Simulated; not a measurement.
# AlSiH3 (triplet): PBE, r2SCAN, PBE0 over a scan of the distance Al1–H4 along a hydrogen transfer, cc-pVDZ

Aim: run AlSiH3 (triplet) with these functionals over a scan of the distance Al1–H4 along a hydrogen transfer, and hold them against the top wave-function level at the same points.

Program: an electronic-structure code, Gaussian basis. Level of theory: cc-pVDZ, all electrons in the functionals. These are calculated values, not measurements.

To be run: PBE, r2SCAN, PBE0, at 1.475 Å; 1.586 Å; 1.706 Å; 1.827 Å; 1.948 Å; 2.068 Å; 2.189 Å; 2.309 Å; 2.430 Å.

16 further runs of the same task are left out: 7 for a known fault of the program, 2 for a mislabelled method, 6 that didn't finish, 1 set aside as unsound or not needed.

## 1. What is computed

The geometry derives from fragments relaxed apart (PBE0/def2-TZVP) and kept rigid, so it is no stationary point. A hydrogen atom is moved between rigid fragments.

5 atoms, charge 0, spin multiplicity 3.

Atoms are counted from 1 here; the program's logs count them from 0.

Bond lengths: Al1–H2 1.586 Å, Al1–H3 1.586 Å, Al1–H4 1.586 Å. Angles: H2–Al1–H3 120.0°, H2–Al1–H4 120.0°, H3–Al1–H4 120.0°.

Geometry (Å):

```xyz
5

Al   -1.8711    0.0000    0.0000
H    -2.6640    1.3734    0.0000
H    -2.6640   -1.3734    0.0000
H    -0.2852    0.0000    0.0000
Si    1.9990    0.0000    0.0000
```

No dispersion term is added.

The geometry shown and the zero of energy belong to the point 1.586 Å. The yardstick, UCCSDT(Q), and other wave-function levels (R restricted, U unrestricted, valence and pair active spaces) come from earlier runs.

## 2. PBE, 1.475 Å

The input, in.yaml:

```yaml
crystal:
  periodic: [false, false, false]
  atoms:
    - {symbol: Al, position_ang: [-1.869126, 0.000000, 0.000000]}
    - {symbol: H, position_ang: [-2.662050, 1.373384, 0.000000]}
    - {symbol: H, position_ang: [-2.662050, -1.373384, 0.000000]}
    - {symbol: H, position_ang: [-0.394126, 0.000000, 0.000000]}
    - {symbol: Si, position_ang: [2.000874, 0.000000, 0.000000]}
basis:
  gaussian: {orbitals: cc-pVDZ}
magnetization: {spin_polarized: true, initial_magnetization: 2}
hamiltonian: {xc: {name: PBE}}
output: {orbitals: {seedname: orbitals}}
```

Command:

```
$ dft run in.yaml --threads 1 --pin off --events-out ev --progress --plain --max-ram 2393MiB
```

Output (excerpt; [...] marks lines left out):

```text
Functional definition: PBE
  name "PBE"
  cite "Perdew, Burke & Ernzerhof, Phys. Rev. Lett. 77, 3865 (1996) doi:10.1103/PhysRevLett.77.3865"
  parent pbe
[...]
665 factors; their error is unknown
[...]
mean field -14510.86881174 eV, -533.2645930113 hartree, gradient 1.8e-5 eV, S^2 2.004389; 9 other end points of the search recorded, 0 dependent functions left out
reference -14510.86885240 eV, -533.2645945056 hartree; 16, 14 occupied and 35, 37 virtual orbitals, 665 factors
Total energy: -14510.86885240 eV, -533.2645945056 hartree
```

It took 7 s on 1 thread of Intel Xeon Platinum 8488C, shared host.

From the report: ⟨S²⟩ of the determinant 2.004 (pure triplet: 2.00).

## 3. PBE, 1.586 Å

The input, in.yaml:

```yaml
crystal:
  periodic: [false, false, false]
  atoms:
    - {symbol: Al, position_ang: [-1.871050, 0.000000, 0.000000]}
    - {symbol: H, position_ang: [-2.663973, 1.373384, 0.000000]}
    - {symbol: H, position_ang: [-2.663973, -1.373384, 0.000000]}
    - {symbol: H, position_ang: [-0.285202, 0.000000, 0.000000]}
    - {symbol: Si, position_ang: [1.998950, 0.000000, 0.000000]}
basis:
  gaussian: {orbitals: cc-pVDZ}
magnetization: {spin_polarized: true, initial_magnetization: 2}
hamiltonian: {xc: {name: PBE}}
output: {orbitals: {seedname: orbitals}}
```

The command is unchanged.

Output (excerpt; [...] marks lines left out):

```text
Functional definition: PBE
  name "PBE"
  cite "Perdew, Burke & Ernzerhof, Phys. Rev. Lett. 77, 3865 (1996) doi:10.1103/PhysRevLett.77.3865"
  parent pbe
[...]
665 factors; their error is unknown
[...]
mean field -14511.07432884 eV, -533.2721456255 hartree, gradient 3.5e-5 eV, S^2 2.004657; 13 other end points of the search recorded, 0 dependent functions left out
reference -14511.07436965 eV, -533.2721471250 hartree; 16, 14 occupied and 35, 37 virtual orbitals, 665 factors
Total energy: -14511.07436965 eV, -533.2721471250 hartree
```

It took 12 s on 1 thread of Intel Xeon Platinum 8488C, shared host.

From the report: ⟨S²⟩ of the determinant 2.005 (pure triplet: 2.00).

## 4. PBE, 1.706 Å

The input, in.yaml:

```yaml
crystal:
  periodic: [false, false, false]
  atoms:
    - {symbol: Al, position_ang: [-1.873135, 0.000000, 0.000000]}
    - {symbol: H, position_ang: [-2.666058, 1.373384, 0.000000]}
    - {symbol: H, position_ang: [-2.666058, -1.373384, 0.000000]}
    - {symbol: H, position_ang: [-0.167135, 0.000000, 0.000000]}
    - {symbol: Si, position_ang: [1.996865, 0.000000, 0.000000]}
basis:
  gaussian: {orbitals: cc-pVDZ}
magnetization: {spin_polarized: true, initial_magnetization: 2}
hamiltonian: {xc: {name: PBE}}
output: {orbitals: {seedname: orbitals}}
```

Launched as before.

Output (excerpt; [...] marks lines left out):

```text
Functional definition: PBE
  name "PBE"
  cite "Perdew, Burke & Ernzerhof, Phys. Rev. Lett. 77, 3865 (1996) doi:10.1103/PhysRevLett.77.3865"
  parent pbe
[...]
665 factors; their error is unknown
[...]
mean field -14511.13321615 eV, -533.2743096942 hartree, gradient 3.6e-5 eV, S^2 2.004999; 12 other end points of the search recorded, 0 dependent functions left out
reference -14511.13325724 eV, -533.2743112043 hartree; 16, 14 occupied and 35, 37 virtual orbitals, 665 factors
Total energy: -14511.13325724 eV, -533.2743112043 hartree
```

It took 8 s on 1 thread of Intel Xeon Platinum 8488C, shared host.

From the report: ⟨S²⟩ of the determinant 2.005 (pure triplet: 2.00).

From 1.586 Å: -1.4 kcal/mol.

## 5. PBE, 1.827 Å

The input, in.yaml:

```yaml
crystal:
  periodic: [false, false, false]
  atoms:
    - {symbol: Al, position_ang: [-1.875234, 0.000000, 0.000000]}
    - {symbol: H, position_ang: [-2.668158, 1.373384, 0.000000]}
    - {symbol: H, position_ang: [-2.668158, -1.373384, 0.000000]}
    - {symbol: H, position_ang: [-0.048234, 0.000000, 0.000000]}
    - {symbol: Si, position_ang: [1.994766, 0.000000, 0.000000]}
basis:
  gaussian: {orbitals: cc-pVDZ}
magnetization: {spin_polarized: true, initial_magnetization: 2}
hamiltonian: {xc: {name: PBE}}
output: {orbitals: {seedname: orbitals}}
```

The command is unchanged.

Output (excerpt; [...] marks lines left out):

```text
Functional definition: PBE
  name "PBE"
  cite "Perdew, Burke & Ernzerhof, Phys. Rev. Lett. 77, 3865 (1996) doi:10.1103/PhysRevLett.77.3865"
  parent pbe
[...]
665 factors; their error is unknown
[...]
mean field -14511.09014673 eV, -533.2727269220 hartree, gradient 2.4e-5 eV, S^2 2.005395; 11 other end points of the search recorded, 0 dependent functions left out
reference -14511.09018798 eV, -533.2727284380 hartree; 16, 14 occupied and 35, 37 virtual orbitals, 665 factors
Total energy: -14511.09018798 eV, -533.2727284380 hartree
```

Run time: 9 s. Hardware: 1 thread of Intel Xeon Platinum 8488C, shared host.

From the report: ⟨S²⟩ of the determinant 2.005 (pure triplet: 2.00).

From 1.586 Å: -0.4 kcal/mol.

## 6. PBE, 1.948 Å

The input, in.yaml:

```yaml
crystal:
  periodic: [false, false, false]
  atoms:
    - {symbol: Al, position_ang: [-1.877333, 0.000000, 0.000000]}
    - {symbol: H, position_ang: [-2.670257, 1.373384, 0.000000]}
    - {symbol: H, position_ang: [-2.670257, -1.373384, 0.000000]}
    - {symbol: H, position_ang: [0.070667, 0.000000, 0.000000]}
    - {symbol: Si, position_ang: [1.992667, 0.000000, 0.000000]}
basis:
  gaussian: {orbitals: cc-pVDZ}
magnetization: {spin_polarized: true, initial_magnetization: 2}
hamiltonian: {xc: {name: PBE}}
output: {orbitals: {seedname: orbitals}}
```

The command is unchanged.

Output (excerpt; [...] marks lines left out):

```text
Functional definition: PBE
  name "PBE"
  cite "Perdew, Burke & Ernzerhof, Phys. Rev. Lett. 77, 3865 (1996) doi:10.1103/PhysRevLett.77.3865"
  parent pbe
[...]
665 factors; their error is unknown
[...]
mean field -14510.98917072 eV, -533.2690161221 hartree, gradient 1.7e-5 eV, S^2 2.005844; 11 other end points of the search recorded, 0 dependent functions left out
reference -14510.98921176 eV, -533.2690176305 hartree; 16, 14 occupied and 35, 37 virtual orbitals, 665 factors
Total energy: -14510.98921176 eV, -533.2690176305 hartree
```

It took 9.5 s on 1 thread of Intel Xeon Platinum 8488C, shared host.

From the report: ⟨S²⟩ of the determinant 2.006 (pure triplet: 2.00).

From 1.586 Å: +2.0 kcal/mol.

## 7. PBE, 2.068 Å

The input, in.yaml:

```yaml
crystal:
  periodic: [false, false, false]
  atoms:
    - {symbol: Al, position_ang: [-1.879416, 0.000000, 0.000000]}
    - {symbol: H, position_ang: [-2.672339, 1.373384, 0.000000]}
    - {symbol: H, position_ang: [-2.672339, -1.373384, 0.000000]}
    - {symbol: H, position_ang: [0.188584, 0.000000, 0.000000]}
    - {symbol: Si, position_ang: [1.990584, 0.000000, 0.000000]}
basis:
  gaussian: {orbitals: cc-pVDZ}
magnetization: {spin_polarized: true, initial_magnetization: 2}
hamiltonian: {xc: {name: PBE}}
output: {orbitals: {seedname: orbitals}}
```

The command is unchanged.

Output (excerpt; [...] marks lines left out):

```text
Functional definition: PBE
  name "PBE"
  cite "Perdew, Burke & Ernzerhof, Phys. Rev. Lett. 77, 3865 (1996) doi:10.1103/PhysRevLett.77.3865"
  parent pbe
[...]
665 factors; their error is unknown
[...]
mean field -14510.85221706 eV, -533.2639831680 hartree, gradient 8.5e-6 eV, S^2 2.006357; 12 other end points of the search recorded, 0 dependent functions left out
reference -14510.85225788 eV, -533.2639846680 hartree; 16, 14 occupied and 35, 37 virtual orbitals, 665 factors
Total energy: -14510.85225788 eV, -533.2639846680 hartree
```

It took 8.5 s on 1 thread of Intel Xeon Platinum 8488C, shared host.

From the report: ⟨S²⟩ of the determinant 2.006 (pure triplet: 2.00).

From 1.586 Å: +5.1 kcal/mol.

## 8. PBE, 2.189 Å

The input, in.yaml:

```yaml
crystal:
  periodic: [false, false, false]
  atoms:
    - {symbol: Al, position_ang: [-1.881515, 0.000000, 0.000000]}
    - {symbol: H, position_ang: [-2.674439, 1.373384, 0.000000]}
    - {symbol: H, position_ang: [-2.674439, -1.373384, 0.000000]}
    - {symbol: H, position_ang: [0.307485, 0.000000, 0.000000]}
    - {symbol: Si, position_ang: [1.988485, 0.000000, 0.000000]}
basis:
  gaussian: {orbitals: cc-pVDZ}
magnetization: {spin_polarized: true, initial_magnetization: 2}
hamiltonian: {xc: {name: PBE}}
output: {orbitals: {seedname: orbitals}}
```

The command is unchanged.

Output (excerpt; [...] marks lines left out):

```text
Functional definition: PBE
  name "PBE"
  cite "Perdew, Burke & Ernzerhof, Phys. Rev. Lett. 77, 3865 (1996) doi:10.1103/PhysRevLett.77.3865"
  parent pbe
[...]
665 factors; their error is unknown
[...]
mean field -14510.67206481 eV, -533.2573626950 hartree, gradient 7.5e-6 eV, S^2 2.006979; 13 other end points of the search recorded, 0 dependent functions left out
reference -14510.67210558 eV, -533.2573641931 hartree; 16, 14 occupied and 35, 37 virtual orbitals, 665 factors
Total energy: -14510.67210558 eV, -533.2573641931 hartree
```

It took 9.5 s on 1 thread of Intel Xeon Platinum 8488C, shared host.

From the report: ⟨S²⟩ of the determinant 2.007 (pure triplet: 2.00).

From 1.586 Å: +9.3 kcal/mol.

## 9. PBE, 2.309 Å

The input, in.yaml:

```yaml
crystal:
  periodic: [false, false, false]
  atoms:
    - {symbol: Al, position_ang: [-1.883597, 0.000000, 0.000000]}
    - {symbol: H, position_ang: [-2.676521, 1.373384, 0.000000]}
    - {symbol: H, position_ang: [-2.676521, -1.373384, 0.000000]}
    - {symbol: H, position_ang: [0.425403, 0.000000, 0.000000]}
    - {symbol: Si, position_ang: [1.986403, 0.000000, 0.000000]}
basis:
  gaussian: {orbitals: cc-pVDZ}
magnetization: {spin_polarized: true, initial_magnetization: 2}
hamiltonian: {xc: {name: PBE}}
output: {orbitals: {seedname: orbitals}}
```

Same command.

Output (excerpt; [...] marks lines left out):

```text
Functional definition: PBE
  name "PBE"
  cite "Perdew, Burke & Ernzerhof, Phys. Rev. Lett. 77, 3865 (1996) doi:10.1103/PhysRevLett.77.3865"
  parent pbe
[...]
665 factors; their error is unknown
[...]
mean field -14510.42841815 eV, -533.2484088453 hartree, gradient 5.1e-6 eV, S^2 2.005829; 18 other end points of the search recorded, 0 dependent functions left out
reference -14510.42845895 eV, -533.2484103449 hartree; 16, 14 occupied and 35, 37 virtual orbitals, 665 factors
Total energy: -14510.42845895 eV, -533.2484103449 hartree
```

Wall time 13 s (1 thread of Intel Xeon Platinum 8488C, shared host).

From the report: ⟨S²⟩ of the determinant 2.006 (pure triplet: 2.00).

From 1.586 Å: +14.9 kcal/mol.

## 10. PBE, 2.430 Å

The input, in.yaml:

```yaml
crystal:
  periodic: [false, false, false]
  atoms:
    - {symbol: Al, position_ang: [-1.885697, 0.000000, 0.000000]}
    - {symbol: H, position_ang: [-2.678620, 1.373384, 0.000000]}
    - {symbol: H, position_ang: [-2.678620, -1.373384, 0.000000]}
    - {symbol: H, position_ang: [0.544303, 0.000000, 0.000000]}
    - {symbol: Si, position_ang: [1.984303, 0.000000, 0.000000]}
basis:
  gaussian: {orbitals: cc-pVDZ}
magnetization: {spin_polarized: true, initial_magnetization: 2}
hamiltonian: {xc: {name: PBE}}
output: {orbitals: {seedname: orbitals}}
```

The command is unchanged.

Output (excerpt; [...] marks lines left out):

```text
Functional definition: PBE
  name "PBE"
  cite "Perdew, Burke & Ernzerhof, Phys. Rev. Lett. 77, 3865 (1996) doi:10.1103/PhysRevLett.77.3865"
  parent pbe
[...]
665 factors; their error is unknown
[...]
mean field -14510.11052949 eV, -533.2367266525 hartree, gradient 8.4e-6 eV, S^2 2.016401; 18 other end points of the search recorded, 0 dependent functions left out
reference -14510.11057145 eV, -533.2367281945 hartree; 16, 14 occupied and 35, 37 virtual orbitals, 665 factors
Total energy: -14510.11057145 eV, -533.2367281945 hartree
```

Wall time 13 s (1 thread of Intel Xeon Platinum 8488C, shared host).

From the report: ⟨S²⟩ of the determinant 2.016 (pure triplet: 2.00).

From 1.586 Å: +22.2 kcal/mol.

## 11. r2SCAN, 1.475 Å

The input, in.yaml:

```yaml
crystal:
  periodic: [false, false, false]
  atoms:
    - {symbol: Al, position_ang: [-1.869126, 0.000000, 0.000000]}
    - {symbol: H, position_ang: [-2.662050, 1.373384, 0.000000]}
    - {symbol: H, position_ang: [-2.662050, -1.373384, 0.000000]}
    - {symbol: H, position_ang: [-0.394126, 0.000000, 0.000000]}
    - {symbol: Si, position_ang: [2.000874, 0.000000, 0.000000]}
basis:
  gaussian: {orbitals: cc-pVDZ}
magnetization: {spin_polarized: true, initial_magnetization: 2}
hamiltonian: {xc: {name: r2SCAN}}
output: {forces: true}
```

The command is unchanged.

Output:

```text
Functional definition: r2SCAN
  name "r2SCAN"
  cite "Furness, Kaplan, Ning, Perdew & Sun, J. Phys. Chem. Lett. 11, 8208 (2020) doi:10.1021/acs.jpclett.0c02405"
  cite "Furness, Kaplan, Ning, Perdew & Sun, J. Phys. Chem. Lett. 11, 9248 (2020) doi:10.1021/acs.jpclett.0c03077"
  parent r2scan
  parameter k0 = 0.174
  parameter k1 = 0.065
  parameter a1 = 4.9479
  exchange = r2scan_x(k0 = k0, k1 = k1, a1 = a1)
  correlation = r2scan_c
665 factors; their error is unknown
mean field evaluation 1: about -14516.6212 eV, gradient 8.3e0 eV
mean field evaluation 2: about -14517.0786 eV, gradient 4.6e0 eV
mean field evaluation 4: about -14517.3575 eV, gradient 3.7e-1 eV
mean field evaluation 8: about -14517.3313 eV, gradient 5.3e-2 eV
mean field evaluation 16: about -14517.3314 eV, gradient 2.9e-5 eV
mean field evaluation 32: about -14515.1775 eV, gradient 4.6e0 eV
mean field evaluation 64: about -14516.7219 eV, gradient 3.1e-1 eV
mean field evaluation 96: about -14515.0831 eV, gradient 3.3e0 eV
mean field -14517.33138907 eV, -533.5020883477 hartree, gradient 2.8e-5 eV, S^2 2.008899; 13 other end points of the search recorded, 0 dependent functions left out
the calculation of the forces begins
reference -14517.33140455 eV, -533.5020889164 hartree; 16, 14 occupied and 35, 37 virtual orbitals, 665 factors
Total energy: -14517.33140455 eV, -533.5020889164 hartree
Atom 0 at    -1.869126     0.000000     0.000000 Å, force    -2.126466    -0.000000    -0.000000 eV/Å
Atom 1 at    -2.662050     1.373384     0.000000 Å, force     0.051255     0.080068     0.000000 eV/Å
Atom 2 at    -2.662050    -1.373384     0.000000 Å, force     0.051255    -0.080068     0.000000 eV/Å
Atom 3 at    -0.394126     0.000000     0.000000 Å, force     2.547485     0.000000     0.000000 eV/Å
Atom 4 at     2.000874     0.000000     0.000000 Å, force    -0.523528    -0.000000    -0.000000 eV/Å
Dipole moment:    -0.272833     0.000000    -0.000000 e Å
```

It took 17 s on 1 thread of Intel Xeon Platinum 8488C, shared host.

From the report: ⟨S²⟩ of the determinant 2.009 (pure triplet: 2.00).

## 12. r2SCAN, 1.586 Å

The input, in.yaml:

```yaml
crystal:
  periodic: [false, false, false]
  atoms:
    - {symbol: Al, position_ang: [-1.871050, 0.000000, 0.000000]}
    - {symbol: H, position_ang: [-2.663973, 1.373384, 0.000000]}
    - {symbol: H, position_ang: [-2.663973, -1.373384, 0.000000]}
    - {symbol: H, position_ang: [-0.285202, 0.000000, 0.000000]}
    - {symbol: Si, position_ang: [1.998950, 0.000000, 0.000000]}
basis:
  gaussian: {orbitals: cc-pVDZ}
magnetization: {spin_polarized: true, initial_magnetization: 2}
hamiltonian: {xc: {name: r2SCAN}}
output: {forces: true}
```

Launched as before.

Output:

```text
Functional definition: r2SCAN
  name "r2SCAN"
  cite "Furness, Kaplan, Ning, Perdew & Sun, J. Phys. Chem. Lett. 11, 8208 (2020) doi:10.1021/acs.jpclett.0c02405"
  cite "Furness, Kaplan, Ning, Perdew & Sun, J. Phys. Chem. Lett. 11, 9248 (2020) doi:10.1021/acs.jpclett.0c03077"
  parent r2scan
  parameter k0 = 0.174
  parameter k1 = 0.065
  parameter a1 = 4.9479
  exchange = r2scan_x(k0 = k0, k1 = k1, a1 = a1)
  correlation = r2scan_c
665 factors; their error is unknown
mean field evaluation 1: about -14516.8858 eV, gradient 8.0e0 eV
mean field evaluation 2: about -14517.3318 eV, gradient 4.1e0 eV
mean field evaluation 4: about -14517.5406 eV, gradient 3.6e-1 eV
mean field evaluation 8: about -14517.5149 eV, gradient 1.2e-2 eV
mean field evaluation 16: about -14517.5149 eV, gradient 4.6e-5 eV
mean field evaluation 32: about -14516.8556 eV, gradient 2.0e0 eV
mean field evaluation 64: about -14515.1061 eV, gradient 2.0e0 eV
mean field -14517.51486649 eV, -533.5088310186 hartree, gradient 1.9e-5 eV, S^2 2.009363; 11 other end points of the search recorded, 0 dependent functions left out
the calculation of the forces begins
reference -14517.51488199 eV, -533.5088315881 hartree; 16, 14 occupied and 35, 37 virtual orbitals, 665 factors
Total energy: -14517.51488199 eV, -533.5088315881 hartree
Atom 0 at    -1.871050     0.000000     0.000000 Å, force    -0.461699     0.000000    -0.000000 eV/Å
Atom 1 at    -2.663973     1.373384     0.000000 Å, force     0.100789     0.078227     0.000000 eV/Å
Atom 2 at    -2.663973    -1.373384     0.000000 Å, force     0.100789    -0.078227     0.000000 eV/Å
Atom 3 at    -0.285202     0.000000     0.000000 Å, force     0.891242    -0.000000    -0.000000 eV/Å
Atom 4 at     1.998950     0.000000     0.000000 Å, force    -0.631120     0.000000     0.000000 eV/Å
Dipole moment:    -0.377656     0.000000    -0.000000 e Å
```

Run time: 17 s. Hardware: 1 thread of Intel Xeon Platinum 8488C, shared host.

From the report: ⟨S²⟩ of the determinant 2.009 (pure triplet: 2.00).

## 13. r2SCAN, 1.706 Å

The input, in.yaml:

```yaml
crystal:
  periodic: [false, false, false]
  atoms:
    - {symbol: Al, position_ang: [-1.873135, 0.000000, 0.000000]}
    - {symbol: H, position_ang: [-2.666058, 1.373384, 0.000000]}
    - {symbol: H, position_ang: [-2.666058, -1.373384, 0.000000]}
    - {symbol: H, position_ang: [-0.167135, 0.000000, 0.000000]}
    - {symbol: Si, position_ang: [1.996865, 0.000000, 0.000000]}
basis:
  gaussian: {orbitals: cc-pVDZ}
magnetization: {spin_polarized: true, initial_magnetization: 2}
hamiltonian: {xc: {name: r2SCAN}}
output: {forces: true}
```

The command is unchanged.

Output:

```text
Functional definition: r2SCAN
  name "r2SCAN"
  cite "Furness, Kaplan, Ning, Perdew & Sun, J. Phys. Chem. Lett. 11, 8208 (2020) doi:10.1021/acs.jpclett.0c02405"
  cite "Furness, Kaplan, Ning, Perdew & Sun, J. Phys. Chem. Lett. 11, 9248 (2020) doi:10.1021/acs.jpclett.0c03077"
  parent r2scan
  parameter k0 = 0.174
  parameter k1 = 0.065
  parameter a1 = 4.9479
  exchange = r2scan_x(k0 = k0, k1 = k1, a1 = a1)
  correlation = r2scan_c
665 factors; their error is unknown
mean field evaluation 1: about -14516.9702 eV, gradient 7.8e0 eV
mean field evaluation 2: about -14517.4249 eV, gradient 3.7e0 eV
mean field evaluation 4: about -14517.5743 eV, gradient 4.5e-1 eV
mean field evaluation 8: about -14517.5501 eV, gradient 1.6e-2 eV
mean field evaluation 16: about -14517.5501 eV, gradient 6.5e-5 eV
mean field evaluation 32: about -14513.3429 eV, gradient 1.1e1 eV
mean field evaluation 64: about -14515.3870 eV, gradient 2.0e0 eV
mean field -14517.55006694 eV, -533.5101246112 hartree, gradient 1.8e-5 eV, S^2 2.009995; 10 other end points of the search recorded, 0 dependent functions left out
the calculation of the forces begins
reference -14517.55008247 eV, -533.5101251818 hartree; 16, 14 occupied and 35, 37 virtual orbitals, 665 factors
Total energy: -14517.55008247 eV, -533.5101251818 hartree
Atom 0 at    -1.873135     0.000000     0.000000 Å, force     0.634695    -0.000000     0.000000 eV/Å
Atom 1 at    -2.666058     1.373384     0.000000 Å, force     0.153275     0.080794    -0.000000 eV/Å
Atom 2 at    -2.666058    -1.373384     0.000000 Å, force     0.153275    -0.080794     0.000000 eV/Å
Atom 3 at    -0.167135     0.000000     0.000000 Å, force    -0.210665    -0.000000    -0.000000 eV/Å
Atom 4 at     1.996865     0.000000     0.000000 Å, force    -0.730580    -0.000000     0.000000 eV/Å
Dipole moment:    -0.493339    -0.000000     0.000000 e Å
```

Wall time 19 s (1 thread of Intel Xeon Platinum 8488C, shared host).

From the report: ⟨S²⟩ of the determinant 2.010 (pure triplet: 2.00).

From 1.586 Å: -0.8 kcal/mol.

(Part 1 of 3 ends here.)
